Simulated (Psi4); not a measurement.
**CO (carbon monoxide): MP2/aug-cc-pVTZ**

What is the vertical ionisation energy of CO (carbon monoxide) at MP2/aug-cc-pVTZ? 

The calculation is run with Psi4 1.11.

2 further runs of the same task are left out: 2 set aside as unsound or not needed.

**What was measured.**

NIST CCCBDB quotes, for the gas: vertical ionisation energy 14.01 eV.

The runs below are set against these values where they give the same quantity.

## Step 1: The structure to begin with

CO: 2 atoms, total charge 0, spin state singlet. As SMILES, `[C-]#[O+]`. Geometry: relaxed at PBE0-D4/def2-TZVP.

Bond lengths: C1–O2 1.123 Å.

## Step 2: The energy at MP2/aug-cc-pVTZ

The input, co.json:

```json
{
 "schema_name": "qcschema_input",
 "schema_version": 1,
 "molecule": {
  "schema_name": "qcschema_molecule",
  "schema_version": 2,
  "symbols": ["C", "O"],
  "geometry": [0.90687957, -0.29309652, 0.4671403, -0.90687957, 0.29309652, -0.4671403],
  "molecular_charge": 0,
  "molecular_multiplicity": 1,
  "fix_symmetry": "c1"
 },
 "driver": "energy",
 "model": {
  "method": "mp2",
  "basis": "aug-cc-pVTZ"
 },
 "keywords": {
  "puream": true,
  "e_convergence": 1e-09,
  "d_convergence": 1e-08,
  "scf_type": "pk",
  "num_frozen_docc": 2,
  "mp2_type": "conv"
 }
}
```

Launch:

```
$ psi4 --qcschema co.json -n 1 --memory 1600MB
```

stdout:

```text
[...]
  Running in c1 symmetry.
[...]
  Nuclear repulsion =   22.611783245024760
[...]
  Multiplicity = 1
[...]
  Nalpha       = 7
  Nbeta        = 7
[...]
    Number of basis functions: 92
[...]
   @RHF iter   1:  -112.75576167040225   -8.72360e-01   3.06032e-03 DIIS/ADIIS
[...]
   @RHF iter   9:  -112.78198077823818   -1.23634e-12   2.38427e-09 DIIS
[...]
    Orbital Energies [Eh]
    ---------------------
    Doubly Occupied:
       1A    -20.668031     2A    -11.359724     3A     -1.526501
       4A     -0.805349     5A     -0.642695     6A     -0.642695
       7A     -0.554358
[...]
  @RHF Final Energy:  -112.78198077823818
   => Energetics <=
    Nuclear Repulsion Energy =             22.6117832450247604
    One-Electron Energy =                -198.3888217551367461
    Two-Electron Energy =                  62.9950577318738141
    Total Energy =                       -112.7819807782381787
[...]
 Multipole Moments:
 ------------------------------------------------------------------------------------
     Multipole            Electronic (a.u.)      Nuclear  (a.u.)        Total (a.u.)
 ------------------------------------------------------------------------------------
 L = 1.  Multiply by 2.5417464519 to convert [e a0] to [Debye]
 Dipole X            :         -0.0000000            0.0000000           -0.0000000
 Dipole Y            :          0.0000000            0.0000000            0.0000000
 Dipole Z            :          0.0978407           -0.0023137            0.0955271
 Magnitude           :                                                    0.0955271
[...]
	SCS-MP2 Total Energy (a.u.)        :  -113.13514029646825
	SOS-MP2 Total Energy (a.u.)        :  -113.10485973488733
	SCSN-MP2 Total Energy (a.u.)       :  -112.94186214338539
[...]
	SOS-PI-MP2 Total Energy (a.u.)     :  -113.15867289432884
[...]
	MP2 Total Energy (a.u.)            :  -113.14188826018854
[...]
```

The result, in JSON:

```text
{
 "driver": "energy",
 "model": {
  "method": "mp2",
  "basis": "aug-cc-pVTZ"
 },
 "success": true,
 "return_result": -113.14188826018854,
 "properties": {
  "calcinfo_nbasis": 92,
  "calcinfo_nmo": 92,
  "calcinfo_nalpha": 7,
  "calcinfo_nbeta": 7,
  "calcinfo_natom": 2,
  "nuclear_repulsion_energy": 22.61178324502476,
  "return_energy": -113.14188826018854,
  "scf_one_electron_energy": -198.38882175513675,
  "scf_two_electron_energy": 62.995057731873814,
  "scf_dipole_moment": [-1.7182473277115713e-15, 9.229929074022468e-16, 0.09552706842787034],
  "scf_total_energy": -112.78198077823818,
  "scf_iterations": 9,
  "mp2_same_spin_correlation_energy": -0.09084168474273215,
  "mp2_opposite_spin_correlation_energy": -0.26906579720761975,
  "mp2_singles_energy": 0.0,
  "mp2_doubles_energy": -0.3599074819503519,
  "mp2_correlation_energy": -0.3599074819503585,
  "mp2_total_energy": -113.14188826018854
 }
}
```

Wall time 5.1 s (1 thread of Intel Xeon 6975P-C (Granite Rapids), shared host); peak memory 0.49 GiB.

## Step 3: The doublet cation at the same level

The input, run.py:

```python
import psi4

psi4.set_memory(1600000000)
psi4.set_num_threads(1)
psi4.set_output_file('output.dat', False)

m = psi4.geometry("""
1 2
C
O 1 1.123331
units angstrom
symmetry c1
""")

options = {'basis': 'aug-cc-pVTZ', 'reference': 'uhf', 'puream': True, 'e_convergence': 1e-09, 'd_convergence': 1e-08, 'scf_type': 'pk', 'num_frozen_docc': 2, 'mp2_type': 'conv', 'maxiter': 100}
psi4.set_options(options)

energy_value = psi4.energy("mp2")
print(f'total energy {energy_value:.8f} hartree = {energy_value * 27.211386:.5f} eV')
```

Launch:

```
$ python run.py
```

output.dat:

```text
[...]
  Running in c1 symmetry.
[...]
  Nuclear repulsion =   22.611773477416719
[...]
  Multiplicity = 2
[...]
  Nalpha       = 7
  Nbeta        = 6
[...]
    Number of basis functions: 92
[...]
   @UHF iter   1:  -112.17963026270785   -2.96230e-01   4.92812e-03 DIIS/ADIIS
[...]
   @UHF iter  15:  -112.30185348238970   -9.62075e-12   8.23518e-10 DIIS
[...]
   @S^2 Observed:                9.911283433E-01
[...]
    Orbital Energies [Eh]
    ---------------------
    Alpha Occupied:
       1A    -21.074678     2A    -11.862038     3A     -1.894209
       4A     -1.206866     5A     -1.078372     6A     -0.991856
       7A     -0.991856
    Alpha Virtual:
       8A     -0.244889     9A     -0.244889    10A     -0.119201
      11A     -0.088728    12A     -0.081858    13A     -0.081858
      14A     -0.000830    15A      0.025302    16A      0.025302
      17A      0.054265    18A      0.054265    19A      0.063089
      20A      0.144458    21A      0.163704    22A      0.163704
      23A      0.236576    24A      0.236576    25A      0.243296
[...]
  @UHF Final Energy:  -112.30185348238970
   => Energetics <=
    Nuclear Repulsion Energy =             22.6117734774167189
    One-Electron Energy =                -192.6082634784264656
    Two-Electron Energy =                  57.6946365186200509
    Total Energy =                       -112.3018534823897028
  UHF NO Occupations:
  HONO-2 :    5  A 1.9382654
  HONO-1 :    6  A 1.9382654
[...]
 Multipole Moments:
 ------------------------------------------------------------------------------------
     Multipole            Electronic (a.u.)      Nuclear  (a.u.)        Total (a.u.)
 ------------------------------------------------------------------------------------
 L = 1.  Multiply by 2.5417464519 to convert [e a0] to [Debye]
 Dipole X            :          0.0000000            0.0000000            0.0000000
 Dipole Y            :         -0.0000000            0.0000000           -0.0000000
 Dipole Z            :         -1.2034184            0.0023137           -1.2011047
 Magnitude           :                                                    1.2011047
[...]
	SCS-MP2 Total Energy (a.u.)        :  -112.60255618786582
	SOS-MP2 Total Energy (a.u.)        :  -112.57326068667354
	SCSN-MP2 Total Energy (a.u.)       :  -112.45653372868493
[...]
	SOS-PI-MP2 Total Energy (a.u.)     :  -112.61849522072085
[...]
	MP2 Total Energy (a.u.)            :  -112.61591265620307
[...]
```

On the terminal:

```text
total energy -112.61591266 hartree = -3064.43507 eV
```

Wall time 6.6 s (1 thread of Intel Xeon 6975P-C (Granite Rapids), shared host); peak memory 0.49 GiB.

## Step 4: Outcome

At MP2/aug-cc-pVTZ, 2 core orbitals frozen:

```
                                                                  quantity          value
                                                  singlet CO: total energy  -113.14189 Eh
                           singlet CO: HOMO energy (Hartree–Fock orbitals)      -15.08 eV
                           singlet CO: LUMO energy (Hartree–Fock orbitals)        1.88 eV
                         singlet CO: HOMO–LUMO gap (Hartree–Fock orbitals)       16.97 eV
                   singlet CO: correlation energy (2 core orbitals frozen)     -359.9 mEh
                                              doublet cation: total energy  -112.61591 Eh
doublet cation: HOMO energy (Hartree–Fock orbitals) (highest over α and β)      -26.99 eV
 doublet cation: LUMO energy (Hartree–Fock orbitals) (lowest over α and β)      -11.03 eV
               doublet cation: correlation energy (2 core orbitals frozen)     -314.1 mEh
                         doublet cation: ⟨S²⟩ of the reference determinant          0.991
                        vertical ionisation energy (to the doublet cation)      14.313 eV
```

**Reading.** Removing an electron at fixed nuclei costs 14.31 eV (330 kcal/mol). The measured vertical value is 14.01 eV (NIST CCCBDB): this level is 0.30 eV (2.2 %) too high. ⟨S²⟩ (doublet cation) is 0.99 where a pure doublet has 0.75: the reference is spin-contaminated.
